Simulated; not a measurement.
**Zinc-blende CdTe: properties by level of theory**

Reference values: lattice constant a 6.48 Å (measured, room temperature, no zero-point or thermal correction; as tabulated in Lucero et al. (2012), arXiv:1111.4515); bulk modulus 43.7 GPa (measured, room temperature, not corrected to a static lattice, our sources range from 42.0 to 43.7; as tabulated in Elmahjoubi et al. (2023), arXiv:2303.01780); band gap 1.63 eV (measured, zero-point renormalisation of 16 meV (experimental, the table's column) added back here, direct; inputs from Miglio et al. (2020), arXiv:2011.12765).

```json
[
 {"level (code)": "PBEsol+SOC", "lattice constant a (Å)": "6.490", "bulk modulus (GPa)": "41.0", "band gap (eV)": "0.39"},
 {"level (code)": "RPBE", "lattice constant a (Å)": "6.719", "bulk modulus (GPa)": "30.3", "band gap (eV)": "0.93"},
 {"level (code)": "PBE-D4", "lattice constant a (Å)": "6.515", "bulk modulus (GPa)": "40.2", "band gap (eV)": "0.73"},
 {"level (code)": "PBE0-D3(BJ)", "lattice constant a (Å)": "6.455", "bulk modulus (GPa)": "45.9", "band gap (eV)": "2.26"}
]
```

Differences from the reference values (errors of the level alone only where the reference is corrected to a static lattice):

```
level        lattice constant a (%)  bulk modulus (%)
-----------  ----------------------  ----------------
PBEsol+SOC                    +0.15              -6.2
RPBE                          +3.69               -31
PBE-D4                        +0.54              -8.0
PBE0-D3(BJ)                   -0.39              +5.0
```

Nearest: lattice constant a, not ranked (reference at room or unstated temperature); bulk modulus, not ranked (reference at room or unstated temperature).

Computed values are for a static lattice. Levels without +SOC have no spin–orbit coupling; where heavier elements are present it shifts gaps, mostly down, and can invert bands.  Band gaps are at the measured cell; PBE-D4 at the level's own relaxed cell; PBE0-D3(BJ) at the level's own equilibrium cell. Cutoffs and k meshes differ between the levels. The program's density-functional and Hartree–Fock values are scalar-relativistic unless marked +SOC, with PAW data made under PBE.

Caveats: RPBE's equilibrium cell is over a tenth larger in volume than the published one, in the same zinc-blende structure: the level's own overestimate. The program's density-functional and Hartree–Fock values are scalar-relativistic unless marked +SOC, with PAW data made under PBE.

Differences are worked out from the printed values.

Computed values are for the static lattice.

The program is a quantum-chemistry and plane-wave code.
